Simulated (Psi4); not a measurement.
**C2H4O (acetaldehyde) at CCSD/def2-SVPD**

Aim: the vertical electron affinity of C2H4O (acetaldehyde) at CCSD/def2-SVPD, from 2 runs. 

Program for the calculation: Psi4 1.11.

1 further run of the same task is left out (set aside as unsound or not needed).

**Experimental background.**

Acetaldehyde has been measured as a gas and as a molecule held in cold ices. Rotational constants have been determined for the doubly deuterated species CHD₂CHO in its ground vibrational state, by millimetre and submillimetre spectroscopy of low-pressure gas at room temperature. For the Out configuration, of $C_1$ symmetry, $A = 45141.6390(39)$, $B = 9176.20044(90)$ and $C = 8187.14615(81)$ MHz; for the higher-energy In configuration, of $C_s$ symmetry, $A = 47940.4115(57)$, $B = 8778.6906(14)$ and $C = 8175.0645(13)$ MHz [1].

In the singly deuterated species CH₂DCHO, the Out configuration lies above the In configuration by $15.55866(4)$ cm$^{-1}$, a value quoted from earlier work [1]. This is purely a difference in zero-point energy: a static calculation gives the two configurations the same energy.

The infrared bands come from ices, so the surroundings may shift them from their gas-phase positions. The C=O stretch lies at $1732.2$ cm$^{-1}$ in CO ice at 15 K [2], and at $1728$ cm$^{-1}$ for acetaldehyde formed in ultraviolet-irradiated CO:CH₄ ice, where a contribution from formaldehyde was assumed to be absent because none was seen on desorption [4]. In CH₃CH¹⁸O, formed in a reactive ice at 10 K, it lies at $1677$ cm$^{-1}$ [3], mainly because of the heavier oxygen.

The band of the symmetric CH₃ deformation mixed with CH wagging is at $1349.4$ cm$^{-1}$ in CO ice at 15 K [2]. In CH₃CH¹⁸O the CH₃ deformation is at $1351$ cm$^{-1}$ and the C–C stretch at $1133$ cm$^{-1}$, both within 1 cm$^{-1}$ of their positions in the main isotopologue [3].

In photoionisation mass spectrometry of the gas formed during CO₂ hydrogenation over activated CuFeO₂, the signal at $m/z = 44$ has an inflection at a photon energy of $10.25$ eV, assigned to acetaldehyde after other species of that mass were excluded [5]. The inflection served to identify the molecule and is not a precise ionisation energy.

Sources

[1] "Millimetre and sub-millimetre spectroscopy of doubly deuterated acetaldehyde (CHD2CHO) and first detection towards IRAS 16293-2422" (2023, arXiv:2301.06315)
[2] "Infrared spectra of complex organic molecules in astronomically relevant ice matrices. I. Acetaldehyde, ethanol, and dimethyl ether" (2017, arXiv:1712.04796)
[3] "Formation of complex molecules in translucent clouds: Acetaldehyde, vinyl alcohol, ketene, and ethanol via nonenergetic processing of C2H2 ice" (2020, arXiv:2002.06971)
[4] "Formation of NH2CHO and CH3CHO upon UV photoprocessing of interstellar ice analogs" (2020, arXiv:2004.01151)
[5] "Ambient-pressure hydrogenation of CO2 into long-chain olefins" (2022, doi:10.1038/s41467-022-29971-5)

This is context; the session makes no direct comparison.

## Step 1: Starting point

C2H4O has 7 atoms, charge 0, and is taken as a singlet. As SMILES, `CC=O`. Geometry: relaxed at PBE0-D4/def2-TZVP.

Bond lengths: C1–C2 1.494 Å, C2–O3 1.200 Å, C1–H4 1.095 Å, C1–H5 1.089 Å, C1–H6 1.095 Å, C2–H7 1.113 Å. Angles: C1–C2–O3 124.8°, C1–C2–H7 115.0°, O3–C2–H7 120.2°, C2–C1–H4 109.4°, C2–C1–H5 110.9°, C2–C1–H6 109.4°, H4–C1–H5 110.2°, H4–C1–H6 106.5°, H5–C1–H6 110.2°.

## Step 2: A single-point energy at CCSD/def2-SVPD

run_ase.py

```python
import numpy as np
from ase.calculators.psi4 import Psi4
from ase import Atoms

mol = Atoms(['C', 'C', 'O', 'H', 'H', 'H', 'H'], positions=[
    [-0.499870, 0.318980, -0.256180],
    [0.667960, -0.423170, 0.307880],
    [1.559240, -0.892950, -0.343730],
    [-1.426940, -0.181110, 0.041630],
    [-0.436060, 0.378160, -1.341720],
    [-0.535360, 1.324010, 0.176110],
    [0.671030, -0.523920, 1.416030],
])
calc = Psi4(atoms=mol, method='ccsd', basis='def2-SVPD', memory='2200MB', num_threads=1, charge=0, multiplicity=1, label='calc')
calc.psi4.set_options({'puream': True, 'e_convergence': 1e-09, 'd_convergence': 1e-08, 'scf_type': 'pk', 'num_frozen_docc': 3})
mol.calc = calc

print(f'energy: {mol.get_potential_energy():.6f} eV')
```

Launch:

```
python run_ase.py
```

calc.dat:

```text
[...]
  Running in c1 symmetry.
[...]
  Nuclear repulsion =   69.998184062907569
[...]
  Multiplicity = 1
[...]
  Nalpha       = 12
  Nbeta        = 12
[...]
    Number of basis functions: 95
[...]
   @RHF iter   1:  -152.69891929907169   -6.16265e-01   4.89079e-03 ADIIS/DIIS
[...]
   @RHF iter  11:  -152.81056108619282   -3.80282e-11   9.79427e-09 DIIS
[...]
    Orbital Energies [Eh]
    ---------------------
    Doubly Occupied:
       1A    -20.563732     2A    -11.344366     3A    -11.249900
       4A     -1.388276     5A     -1.015957     6A     -0.794615
       7A     -0.680542     8A     -0.632807     9A     -0.609151
      10A     -0.564843    11A     -0.511146    12A     -0.429665
[...]
  @RHF Final Energy:  -152.81056108619282
   => Energetics <=
    Nuclear Repulsion Energy =             69.9981840629075691
    One-Electron Energy =                -346.0474920938895593
    Two-Electron Energy =                 123.2387469447891704
    Total Energy =                       -152.8105610861928199
[...]
 Multipole Moments:
 ------------------------------------------------------------------------------------
     Multipole            Electronic (a.u.)      Nuclear  (a.u.)        Total (a.u.)
 ------------------------------------------------------------------------------------
 L = 1.  Multiply by 2.5417464519 to convert [e a0] to [Debye]
 Dipole X            :          2.7373536           -3.7623327           -1.0249791
 Dipole Y            :         -1.6100186            2.1694872            0.5594686
 Dipole Z            :         -0.1288712            0.6630046            0.5341335
 Magnitude           :                                                    1.2840895
[...]
      * MP2 total energy                      = -153.285845902636879
[...]
      * CCSD total energy                     = -153.312513899373073
```

On the terminal:

```text
energy: -4171.845998 eV
```

Run time: 18 s. Hardware: 1 thread of Intel Xeon 6975P-C (Granite Rapids), shared host; peak memory 0.91 GiB.

## Step 3: The doublet anion at the same level

calc.in

```
memory 2.2 GB

molecule molecule1 {
  -1 2
  C     -0.499870     0.318980    -0.256180
  C      0.667960    -0.423170     0.307880
  O      1.559240    -0.892950    -0.343730
  H     -1.426940    -0.181110     0.041630
  H     -0.436060     0.378160    -1.341720
  H     -0.535360     1.324010     0.176110
  H      0.671030    -0.523920     1.416030
  symmetry c1
  no_reorient
  no_com
}

set globals {
  basis           def2-SVPD
  reference       uhf
  puream          true
  e_convergence   1e-09
  d_convergence   1e-08
  scf_type        pk
  num_frozen_docc 3
  maxiter         100
}

e, wfn = energy('ccsd', return_wfn=True)
```

Launch:

```
psi4 -i calc.in -o calc.out -n 1
```

calc.out:

```text
[...]
  Running in c1 symmetry.
[...]
  Nuclear repulsion =   69.998184062907569
[...]
  Multiplicity = 2
[...]
  Nalpha       = 13
  Nbeta        = 12
[...]
    Number of basis functions: 95
[...]
   @UHF iter   1:  -152.53380116113260   -4.51148e-01   6.18322e-03 ADIIS/DIIS
[...]
   @UHF iter  16:  -152.72463570061132   -1.44951e-12   5.12619e-09 DIIS
[...]
   @S^2 Observed:                7.692634947E-01
[...]
    Orbital Energies [Eh]
    ---------------------
    Alpha Occupied:
       1A    -20.239590     2A    -11.017792     3A    -10.994455
       4A     -1.091923     5A     -0.766586     6A     -0.533953
       7A     -0.403940     8A     -0.389195     9A     -0.349631
      10A     -0.316934    11A     -0.304652    12A     -0.137318
      13A      0.028923
    Alpha Virtual:
      14A      0.259721    15A      0.287887    16A      0.334751
      17A      0.337734    18A      0.360112    19A      0.375510
      20A      0.384483    21A      0.395452    22A      0.420934
      23A      0.453324    24A      0.469165    25A      0.498485
[...]
  @UHF Final Energy:  -152.72463570061132
   => Energetics <=
    Nuclear Repulsion Energy =             69.9981840629075691
    One-Electron Energy =                -352.7263217496745824
    Two-Electron Energy =                 130.0035019861556975
    Total Energy =                       -152.7246357006113158
  UHF NO Occupations:
  HONO-2 :   11  A 1.9975766
  HONO-1 :   12  A 1.9945970
[...]
 Multipole Moments:
 ------------------------------------------------------------------------------------
     Multipole            Electronic (a.u.)      Nuclear  (a.u.)        Total (a.u.)
 ------------------------------------------------------------------------------------
 L = 1.  Multiply by 2.5417464519 to convert [e a0] to [Debye]
 Dipole X            :        -24.2891665           22.2139763           -2.0751903
 Dipole Y            :         14.0056081          -12.7964694            1.2091387
 Dipole Z            :          4.2840382           -4.0583569            0.2256813
 Magnitude           :                                                    2.4123356
[...]
      * MP2 total energy                      = -153.212096307460513
[...]
      * CCSD total energy                     = -153.240159822595587
[...]
```

It took 72 s on 1 thread of Intel Xeon 6975P-C (Granite Rapids), shared host; peak memory 0.94 GiB.

## Step 4: Summary of results

At CCSD/def2-SVPD, 3 core orbitals frozen:

```
                                                                 quantity          value
                                              singlet C2H4O: total energy  -153.31251 Eh
                       singlet C2H4O: HOMO energy (Hartree–Fock orbitals)      -11.69 eV
                       singlet C2H4O: LUMO energy (Hartree–Fock orbitals)        2.61 eV
                     singlet C2H4O: HOMO–LUMO gap (Hartree–Fock orbitals)       14.30 eV
               singlet C2H4O: correlation energy (3 core orbitals frozen)     -502.0 mEh
                                             singlet C2H4O: T1 diagnostic          0.015
                                              doublet anion: total energy  -153.24016 Eh
doublet anion: HOMO energy (Hartree–Fock orbitals) (highest over α and β)        0.79 eV
 doublet anion: LUMO energy (Hartree–Fock orbitals) (lowest over α and β)        7.07 eV
               doublet anion: correlation energy (3 core orbitals frozen)     -515.5 mEh
                         doublet anion: ⟨S²⟩ of the reference determinant          0.769
                                             doublet anion: T1 diagnostic          0.026
                        vertical electron affinity (to the doublet anion)      -1.969 eV
```

What this shows: The anion lies 1.97 eV (45 kcal/mol) above the neutral: the electron isn't bound at this level, and such a value depends on the basis. The HOMO (doublet anion) lies at positive energy, 0.79 eV: the electron is unbound at this level or held by a compact basis; values depend on the basis.
